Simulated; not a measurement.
# CHBSi (triplet): correlated methods under varied settings at a displaced geometry (v2), part 2 of 2

Gaussian basis; the settings change from run to run. Earlier steps stand in the parts before.

## 6. BCCD(T) on UHF/6-31G

The input, in.yaml:

```yaml
crystal:
  periodic: [false, false, false]
  atoms:
    - {symbol: C, position_ang: [0.082178, 0.026769, 2.138463]}
    - {symbol: B, position_ang: [-0.082696, 0.102002, 0.755686]}
    - {symbol: Si, position_ang: [-0.006076, -0.099224, -1.157161]}
    - {symbol: H, position_ang: [0.077033, 1.351769, -1.344049]}
basis:
  gaussian: {orbitals: 6-31G}
magnetization: {spin_polarized: true, initial_magnetization: 2}
correlation: {method: bccd_t, electrons: all}
accuracy: high
```

On the command line:

```sh
$ dft run in.yaml --threads 1 --pin off --events-out ev --progress --plain --max-ram 2393MiB
```

Output:

```text
Functional definition: HF
  name "HF"
  cite "Fock, Z. Phys. 61, 126 (1930) doi:10.1007/BF01340294"
  parent pbe
  exchange = exact_x
  correlation = 0
758 factors; integrals over basis functions are off by at most 3.7e-9 eV
mean field evaluation 1: about -9568.3126 eV, gradient 1.4e1 eV
mean field evaluation 2: about -9568.3201 eV, gradient 1.4e1 eV
mean field evaluation 4: about -9570.7669 eV, gradient 3.9e0 eV
mean field evaluation 8: about -9572.3532 eV, gradient 1.6e0 eV
mean field evaluation 16: about -9572.5205 eV, gradient 7.9e-2 eV
mean field evaluation 32: about -9572.0952 eV, gradient 2.2e0 eV
mean field evaluation 64: about -9572.5113 eV, gradient 8.0e-2 eV
mean field evaluation 96: about -9572.5261 eV, gradient 1.2e-4 eV
mean field evaluation 128: about -9569.5065 eV, gradient 5.2e0 eV
mean field evaluation 160: about -9571.2654 eV, gradient 2.6e0 eV
mean field evaluation 192: about -9571.2188 eV, gradient 1.3e-3 eV
mean field evaluation 224: about -9571.5017 eV, gradient 1.1e0 eV
mean field evaluation 256: about -9571.6643 eV, gradient 5.3e-1 eV
mean field evaluation 288: about -9571.1208 eV, gradient 2.0e-1 eV
mean field evaluation 320: about -9571.6251 eV, gradient 5.3e-3 eV
mean field evaluation 352: about -9570.2588 eV, gradient 8.0e-2 eV
mean field evaluation 384: about -9570.2679 eV, gradient 1.5e-1 eV
mean field evaluation 416: about -9571.5197 eV, gradient 1.9e0 eV
mean field evaluation 448: about -9571.0899 eV, gradient 3.1e-2 eV
mean field evaluation 480: about -9569.6280 eV, gradient 1.7e0 eV
mean field evaluation 512: about -9570.8770 eV, gradient 1.0e-1 eV
mean field evaluation 544: about -9571.5984 eV, gradient 1.9e-2 eV
mean field evaluation 576: about -9571.6011 eV, gradient 3.2e-1 eV
mean field evaluation 608: about -9571.2188 eV, gradient 1.7e-4 eV
mean field -9572.52605974 eV, -351.7838442044 hartree, gradient 2.3e-8 eV, S^2 2.642238; 25 other end points of the search recorded, 0 dependent functions left out
determinant -9572.52605974 eV, -351.7838442044 hartree, with singles and doubles -9577.05297625 eV, -351.9502053175 hartree
determinant -9571.76579175 eV, -351.7559048709 hartree, with singles and doubles -9576.53291179 eV, -351.9310933012 hartree
determinant -9571.74865169 eV, -351.7552749853 hartree, with singles and doubles -9576.80860239 eV, -351.9412247437 hartree
determinant -9571.74041772 eV, -351.7549723926 hartree, with singles and doubles -9576.26261922 eV, -351.9211602325 hartree
determinant -9571.71590942 eV, -351.7540717292 hartree, with singles and doubles -9576.41317732 eV, -351.9266931405 hartree
determinant -9571.67585453 eV, -351.7525997390 hartree, with singles and doubles -9576.16405398 eV, -351.9175380267 hartree
determinant -9571.66928873 eV, -351.7523584503 hartree, with singles and doubles -9576.12512161 eV, -351.9161072884 hartree
determinant -9571.62563129 eV, -351.7507540692 hartree, with singles and doubles -9576.15643612 eV, -351.9172580755 hartree
determinant -9571.62513395 eV, -351.7507357922 hartree, with singles and doubles -9576.15949953 eV, -351.9173706536 hartree
determinant -9571.43762841 eV, -351.7438450907 hartree, with singles and doubles -9576.16771261 eV, -351.9176724789 hartree
determinant -9571.42298619 eV, -351.7433069991 hartree, with singles and doubles -9576.15036448 eV, -351.9170349466 hartree
determinant -9571.21878424 eV, -351.7358027158 hartree, with singles and doubles -9576.15626835 eV, -351.9172519099 hartree
determinant -9571.12490991 eV, -351.7323528978 hartree, with singles and doubles -9575.61670654 eV, -351.8974233793 hartree
determinant -9571.08996084 eV, -351.7310685431 hartree, with singles and doubles -9575.93484927 eV, -351.9091149088 hartree
determinant -9569.94715479 eV, -351.6890711953 hartree, with singles and doubles -9575.09619265 eV, -351.8782948467 hartree
determinant -9572.52605974 eV, -351.7838442044 hartree, with singles and doubles -9577.09888660 eV, -351.9518924919 hartree
determinant -9571.76579175 eV, -351.7559048709 hartree, with singles and doubles -9576.93498499 eV, -351.9458692186 hartree
determinant -9571.74865169 eV, -351.7552749853 hartree, with singles and doubles -9577.00089593 eV, -351.9482914009 hartree
reference -9572.52605974 eV, -351.7838442044 hartree; 14, 12 occupied and 19, 21 virtual orbitals, 758 factors
second order -3.30396009 eV of doubles, -0.00000000 eV of singles
cycle   1  -4.56921549 eV  change    3.6e-3 eV  update   5.0e-2
cycle   2  -4.55376910 eV  change    1.5e-2 eV  update   1.6e-2
cycle   3  -4.52899305 eV  change    2.5e-2 eV  update   1.1e-2
cycle   4  -4.52052659 eV  change    8.5e-3 eV  update   7.1e-3
cycle   5  -4.51994418 eV  change    5.8e-4 eV  update   4.7e-3
cycle   6  -4.52163536 eV  change   -1.7e-3 eV  update   3.3e-3
cycle   7  -4.52248105 eV  change   -8.5e-4 eV  update   2.4e-3
cycle   8  -4.52287775 eV  change   -4.0e-4 eV  update   1.8e-3
cycle   9  -4.52319284 eV  change   -3.2e-4 eV  update   1.3e-3
cycle  10  -4.52337560 eV  change   -1.8e-4 eV  update   8.8e-4
cycle  11  -4.52353585 eV  change   -1.6e-4 eV  update   5.9e-4
cycle  12  -4.52353187 eV  change    4.0e-6 eV  update   4.1e-4
cycle  13  -4.52349676 eV  change    3.5e-5 eV  update   2.6e-4
cycle  14  -4.52355600 eV  change   -5.9e-5 eV  update   1.6e-4
cycle  15  -4.52349685 eV  change    5.9e-5 eV  update   9.8e-5
cycle  16  -4.52347912 eV  change    1.8e-5 eV  update   6.0e-5
cycle  17  -4.52345519 eV  change    2.4e-5 eV  update   3.7e-5
cycle  18  -4.52346093 eV  change   -5.7e-6 eV  update   2.4e-5
cycle  19  -4.52346518 eV  change   -4.2e-6 eV  update   1.7e-5
cycle  20  -4.52346554 eV  change   -3.6e-7 eV  update   1.3e-5
cycle  21  -4.52345677 eV  change    8.8e-6 eV  update   9.3e-6
cycle  22  -4.52345097 eV  change    5.8e-6 eV  update   5.7e-6
cycle  23  -4.52344666 eV  change    4.3e-6 eV  update   3.8e-6
cycle  24  -4.52344627 eV  change    4.0e-7 eV  update   2.4e-6
cycle  25  -4.52344649 eV  change   -2.2e-7 eV  update   1.6e-6
cycle  26  -4.52344799 eV  change   -1.5e-6 eV  update   1.3e-6
cycle  27  -4.52344836 eV  change   -3.7e-7 eV  update   8.7e-7
cycle  28  -4.52344904 eV  change   -6.8e-7 eV  update   5.2e-7
cycle  29  -4.52344914 eV  change   -9.8e-8 eV  update   3.4e-7
cycle  30  -4.52344900 eV  change    1.3e-7 eV  update   2.3e-7
cycle  31  -4.52344893 eV  change    7.6e-8 eV  update   1.5e-7
cycle  32  -4.52344888 eV  change    4.4e-8 eV  update   1.0e-7
cycle  33  -4.52344891 eV  change   -2.6e-8 eV  update   7.7e-8
cycle  34  -4.52344894 eV  change   -3.0e-8 eV  update   1.2e-7
cycle  35  -4.52344893 eV  change    1.3e-8 eV  update   7.0e-8
cycle  36  -4.52344894 eV  change   -1.4e-8 eV  update   5.3e-8
cycle  37  -4.52344896 eV  change   -1.8e-8 eV  update   4.3e-8
cycle  38  -4.52344897 eV  change   -1.5e-8 eV  update   3.1e-8
cycle  39  -4.52344898 eV  change   -3.3e-9 eV  update   2.1e-8
cycle  40  -4.52344897 eV  change    5.4e-9 eV  update   1.3e-8
cycle  41  -4.52344897 eV  change   8.5e-10 eV  update   8.3e-9
cycle  42  -4.52344897 eV  change    2.7e-9 eV  update   5.8e-9
cycle  43  -4.52344896 eV  change    2.7e-9 eV  update   4.3e-9
cycle  44  -4.52344896 eV  change    2.3e-9 eV  update   3.0e-9
perturbative correction -0.26615606 eV, -0.0097810549 hartree
Total energy: -9577.31566477 eV, -351.9598589426 hartree
```

It took 24 s on 1 thread of Arm Neoverse V2, shared host.

From the report: ⟨S²⟩ of the determinant 2.642 (pure triplet: 2.00); correlation -4.7896 eV; largest double amplitude 0.08. The determinant is far from a pure spin state, so its energy mixes those of several spin states (harmless only where they are near-degenerate, as at dissociation).

## 7. The runs in one table

 † marks a result that the program doubts.

```csv
level,correlated,functions,energy (eV),time
"CASSCF(2,3)/STO-3G",,20,-9460.6530,0.54 s
"NEVPT4(SD)(6,7)/STO-3G (lowest root of an average) †",outside noble gas,20,-9464.9761,9.5 s
MP2 on ROHF/cc-pVDZ,valence,51,-9579.9172,0.3 s
CCSD(T) on UHF/cc-pVDZ,outside noble gas,51,-9581.6089,41 s
BCCD(T) on UHF/6-31G,all,33,-9577.3157,24 s
```

## 8. Summary of results

What follows sums up all 2 parts.

| quantity | value |
| --- | --- |
| runs | 5 |
| quickest | MP2 on ROHF/cc-pVDZ, 0.3 s |
| slowest | CCSD(T) on UHF/cc-pVDZ, 41 s |

**Reading.** Total energies in different bases, with other cores or another treatment of relativity can't be set against each other. CCSD(T) on UHF/cc-pVDZ took 137 times as long as MP2 on ROHF/cc-pVDZ; the jobs differ in more than the method.
